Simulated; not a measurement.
# SiPO (doublet): one geometry, many settings at a displaced geometry (v2), part 2 of 2

Gaussian basis; the settings change from run to run. The steps go on from the part before.

## 6. CCSDT on UHF/STO-3G

Input file in.yaml:

```yaml
crystal:
  periodic: [false, false, false]
  atoms:
    - {symbol: P, position_ang: [0.084376, 0.005225, -1.627102]}
    - {symbol: O, position_ang: [-0.080498, 0.013599, 0.003991]}
    - {symbol: Si, position_ang: [-0.003878, -0.018825, 1.623111]}
basis:
  gaussian: {orbitals: STO-3G, point_charges: [{charge: -1.00, position_ang: [4.080, -0.547, 0.374]}]}
magnetization: {spin_polarized: true, initial_magnetization: 1}
correlation: {method: ccsdt, electrons: valence}
scf: {omitted_lower_state_checks: [cluster_reference]}
output: {forces: true}
```

Launch:

```bash
$ dft run in.yaml --threads 1 --pin off --events-out ev --progress --plain --max-ram 2393MiB
```

Output:

```text
Functional definition: HF
  name "HF"
  cite "Fock, Z. Phys. 61, 126 (1930) doi:10.1007/BF01340294"
  parent pbe
  exchange = exact_x
  correlation = 0
these checks for a lower state are left out or cut short: cluster_reference
396 factors; integrals over basis functions are off by at most 3.9e-8 eV
mean field evaluation 1: about -18941.1345 eV, gradient 1.7e1 eV
mean field evaluation 2: about -18941.1948 eV, gradient 1.7e1 eV
mean field evaluation 4: about -18944.7844 eV, gradient 2.8e0 eV
mean field evaluation 8: about -18944.8385 eV, gradient 1.3e0 eV
mean field evaluation 16: about -18946.7732 eV, gradient 1.3e-2 eV
mean field evaluation 32: about -18946.7015 eV, gradient 6.7e-1 eV
mean field evaluation 64: about -18946.0756 eV, gradient 1.8e-5 eV
mean field evaluation 96: about -18946.0234 eV, gradient 4.3e-1 eV
mean field evaluation 128: about -18944.8928 eV, gradient 4.5e-5 eV
mean field -18946.77323595 eV, -696.2810738370 hartree, gradient 1.8e-6 eV, S^2 1.682026; 10 other end points of the search recorded, 0 dependent functions left out
11 core orbitals not correlated: weight in the atoms' cores, before any rotation towards them, 1.000 or more for the frozen orbitals, at most 0.000 for the correlated occupied ones
reference -18946.77323595 eV, -696.2810738370 hartree; 8, 7 occupied and 4, 5 virtual orbitals, 396 factors
second order -2.23037431 eV of doubles, -0.00000000 eV of singles
cycle   1  -2.23052329 eV  change   -1.5e-4 eV  update   1.4e-1
cycle   2  -2.60083086 eV  change   -3.7e-1 eV  update   8.2e-2
cycle   3  -2.88106575 eV  change   -2.8e-1 eV  update   5.0e-2
cycle   4  -2.91255891 eV  change   -3.1e-2 eV  update   2.9e-2
cycle   5  -2.93949358 eV  change   -2.7e-2 eV  update   2.5e-2
cycle   6  -3.00490224 eV  change   -6.5e-2 eV  update   1.9e-2
cycle   7  -3.08031466 eV  change   -7.5e-2 eV  update   1.6e-2
cycle   8  -3.09206312 eV  change   -1.2e-2 eV  update   1.2e-2
cycle   9  -3.12618317 eV  change   -3.4e-2 eV  update   9.8e-3
cycle  10  -3.15157442 eV  change   -2.5e-2 eV  update   8.2e-3
cycle  11  -3.16267701 eV  change   -1.1e-2 eV  update   6.9e-3
cycle  12  -3.17579524 eV  change   -1.3e-2 eV  update   6.0e-3
cycle  13  -3.18572058 eV  change   -9.9e-3 eV  update   4.7e-3
cycle  14  -3.18972383 eV  change   -4.0e-3 eV  update   3.3e-3
cycle  15  -3.20065156 eV  change   -1.1e-2 eV  update   2.2e-3
cycle  16  -3.19992125 eV  change    7.3e-4 eV  update   1.5e-3
cycle  17  -3.19974735 eV  change    1.7e-4 eV  update   9.4e-4
cycle  18  -3.19987147 eV  change   -1.2e-4 eV  update   6.6e-4
cycle  19  -3.19891870 eV  change    9.5e-4 eV  update   4.7e-4
cycle  20  -3.19926783 eV  change   -3.5e-4 eV  update   3.0e-4
cycle  21  -3.19967458 eV  change   -4.1e-4 eV  update   1.9e-4
cycle  22  -3.19992379 eV  change   -2.5e-4 eV  update   1.3e-4
cycle  23  -3.20005269 eV  change   -1.3e-4 eV  update   8.0e-5
cycle  24  -3.20014550 eV  change   -9.3e-5 eV  update   4.9e-5
cycle  25  -3.20015703 eV  change   -1.2e-5 eV  update   3.7e-5
cycle  26  -3.20021125 eV  change   -5.4e-5 eV  update   3.0e-5
cycle  27  -3.20022712 eV  change   -1.6e-5 eV  update   2.5e-5
cycle  28  -3.20021604 eV  change    1.1e-5 eV  update   2.3e-5
cycle  29  -3.20020927 eV  change    6.8e-6 eV  update   2.1e-5
cycle  30  -3.20019728 eV  change    1.2e-5 eV  update   2.0e-5
cycle  31  -3.20018316 eV  change    1.4e-5 eV  update   1.9e-5
cycle  32  -3.20017269 eV  change    1.0e-5 eV  update   1.8e-5
cycle  33  -3.20016271 eV  change    1.0e-5 eV  update   1.6e-5
cycle  34  -3.20015180 eV  change    1.1e-5 eV  update   1.6e-5
cycle  35  -3.20014888 eV  change    2.9e-6 eV  update   1.4e-5
cycle  36  -3.20014706 eV  change    1.8e-6 eV  update   1.3e-5
cycle  37  -3.20015840 eV  change   -1.1e-5 eV  update   1.2e-5
cycle  38  -3.20018522 eV  change   -2.7e-5 eV  update   9.8e-6
cycle  39  -3.20020627 eV  change   -2.1e-5 eV  update   8.1e-6
cycle  40  -3.20022003 eV  change   -1.4e-5 eV  update   6.1e-6
cycle  41  -3.20022794 eV  change   -7.9e-6 eV  update   5.1e-6
cycle  42  -3.20022719 eV  change    7.4e-7 eV  update   4.4e-6
cycle  43  -3.20022493 eV  change    2.3e-6 eV  update   3.9e-6
cycle  44  -3.20022041 eV  change    4.5e-6 eV  update   2.9e-6
cycle  45  -3.20021562 eV  change    4.8e-6 eV  update   2.4e-6
cycle  46  -3.20021098 eV  change    4.6e-6 eV  update   2.0e-6
cycle  47  -3.20020665 eV  change    4.3e-6 eV  update   1.7e-6
cycle  48  -3.20020436 eV  change    2.3e-6 eV  update   1.4e-6
cycle  49  -3.20020285 eV  change    1.5e-6 eV  update   1.0e-6
cycle  50  -3.20020280 eV  change    5.4e-8 eV  update   7.1e-7
cycle  51  -3.20020301 eV  change   -2.1e-7 eV  update   4.8e-7
cycle  52  -3.20020345 eV  change   -4.3e-7 eV  update   3.7e-7
cycle  53  -3.20020350 eV  change   -5.1e-8 eV  update   2.7e-7
cycle  54  -3.20020349 eV  change    1.4e-8 eV  update   1.8e-7
cycle  55  -3.20020354 eV  change   -5.9e-8 eV  update   1.3e-7
cycle  56  -3.20020350 eV  change    4.1e-8 eV  update   8.6e-8
cycle  57  -3.20020349 eV  change    1.8e-8 eV  update   6.3e-8
cycle  58  -3.20020347 eV  change    1.4e-8 eV  update   5.9e-8
the calculation of the forces begins
Total energy: -18949.97343942 eV, -696.3986791454 hartree
Atom 0 at     0.084376     0.005225    -1.627102 Å, force    -0.030026     0.009764    -0.116587 eV/Å
Atom 1 at    -0.080498     0.013599     0.003991 Å, force     0.100661    -0.038079     1.153760 eV/Å
Atom 2 at    -0.003878    -0.018825     1.623111 Å, force     0.050642     0.012933    -1.082421 eV/Å
Dipole moment:     0.102831    -0.016363     0.196164 e Å
Checks for a lower state left out: cluster_reference
```

Run time: 4.8 s. Hardware: 1 thread of Arm Neoverse V1, shared host.

From the report: ⟨S²⟩ of the determinant 1.682 (pure doublet: 0.75); correlation -3.2002 eV; T1 0.091; largest double amplitude 0.42. The determinant of CCSDT (⟨S²⟩ 1.68) is far from a pure spin state, so its energy mixes those of several spin states; high orders of coupled cluster remove much of that, low ones don't.

## 7. NEVPT2(1,3)/STO-3G

Input file in.yaml:

```yaml
crystal:
  periodic: [false, false, false]
  atoms:
    - {symbol: P, position_ang: [0.084376, 0.005225, -1.627102]}
    - {symbol: O, position_ang: [-0.080498, 0.013599, 0.003991]}
    - {symbol: Si, position_ang: [-0.003878, -0.018825, 1.623111]}
basis:
  gaussian: {orbitals: STO-3G}
magnetization: {spin_polarized: false, initial_magnetization: 1}
correlation: {method: sc_nevpt2, electrons: valence, active_space: {window: {electrons: 1, orbitals: 3}}}
accuracy: high
```

Same command.

Output:

```text
Functional definition: HF
  name "HF"
  cite "Fock, Z. Phys. 61, 126 (1930) doi:10.1007/BF01340294"
  parent pbe
  exchange = exact_x
  correlation = 0
399 factors; integrals over basis functions are off by at most 3.1e-8 eV
mean field evaluation 1: about -18941.0539 eV, gradient 2.3e1 eV
mean field evaluation 2: about -18941.1248 eV, gradient 2.3e1 eV
mean field evaluation 4: about -18944.2059 eV, gradient 6.2e0 eV
mean field evaluation 8: about -18944.6122 eV, gradient 9.7e-1 eV
mean field evaluation 16: about -18944.6533 eV, gradient 5.9e-9 eV
mean field evaluation 32: about -18944.1021 eV, gradient 1.7e-1 eV
mean field evaluation 64: about -18944.6547 eV, gradient 1.0e-1 eV
mean field evaluation 96: about -18944.0997 eV, gradient 1.4e-1 eV
mean field evaluation 128: about -18944.5339 eV, gradient 2.7e0 eV
mean field evaluation 160: about -18944.6495 eV, gradient 3.3e-1 eV
mean field evaluation 192: about -18944.6613 eV, gradient 9.7e-4 eV
mean field evaluation 224: about -18944.6612 eV, gradient 7.8e-2 eV
mean field evaluation 256: about -18944.0573 eV, gradient 2.9e0 eV
mean field evaluation 288: about -18944.6607 eV, gradient 1.9e-8 eV
mean field evaluation 320: about -18944.6531 eV, gradient 1.8e-1 eV
mean field -18944.66134441 eV, -696.2034632544 hartree, gradient 2.9e-8 eV, S^2 0.750000; 20 other end points of the search recorded, 0 dependent functions left out
reference -18944.66134441 eV, -696.2034632544 hartree; 19, 18 occupied and 4, 5 virtual orbitals, 399 factors
state -18944.66134441 eV, -696.2034632544 hartree
state -18944.66134441 eV, -696.2034632544 hartree; corrected -18947.40251606 eV, -696.3041994546 hartree
state -18944.65328552 eV, -696.2031670956 hartree
state -18944.65328552 eV, -696.2031670956 hartree; corrected -18948.41678246 eV, -696.3414730571 hartree
state -18944.65328552 eV, -696.2031670956 hartree; corrected -18948.41678246 eV, -696.3414730571 hartree
the orbitals are reached from a further start. From the first start the search ends at -18944.66134441 eV, -696.2034632544 hartree
WARN: 2 active orbitals are nearly empty or full. The corrections depend on them more than the energy does, and are more stable in an active space without them
WARN: the results are in doubt because another end's mean lies 0.008 eV lower, and its corrected mean 1.014 eV higher
Total energy: -18948.41678246 eV, -696.3414730571 hartree
In doubt: another end's mean lies 0.008 eV lower, and its corrected mean 1.014 eV higher
```

Run time: 4.4 s. Hardware: 1 thread of Arm Neoverse V1, shared host.

From the report: 2 determinants; active occupations 1.00, 0.00, 0.00. The program marks this result as in doubt; its last lines say why.

## 8. The runs in one table

 † marks a result that the program doubts.

```csv
level,correlated,functions,energy (eV),time
"MRCISD+Q(relaxed)(3,5)/STO-3G (mean of several states)",all,23,-18949.2716,1.4 s
CCSD/cc-pVDZ (on B3LYP orbitals) †,valence,50,-19179.3859,33 s
HF (UHF)/cc-pVDZ (relativity set),,50,-19206.2613,3 s
BCCD(T) on ROHF/cc-pVDZ †,outside noble gas,50,-19180.0919,15 s
CCSDT on UHF/STO-3G (beside a point charge),valence,23,-18949.9734,4.8 s
"NEVPT2(1,3)/STO-3G †",valence,23,-18948.4168,4.4 s
```

## 9. What came out

This closing draws on all 2 parts.

| quantity | value |
| --- | --- |
| runs | 6 |
| quickest | MRCISD+Q(relaxed)(3,5)/STO-3G (mean of several states), 1.4 s |
| slowest | CCSD/cc-pVDZ (on B3LYP orbitals) †, 33 s |

Total energies in different bases, with other cores or another treatment of relativity can't be set against each other. CCSD/cc-pVDZ (on B3LYP orbitals) † took 23 times as long as MRCISD+Q(relaxed)(3,5)/STO-3G (mean of several states); the jobs differ in more than the method.
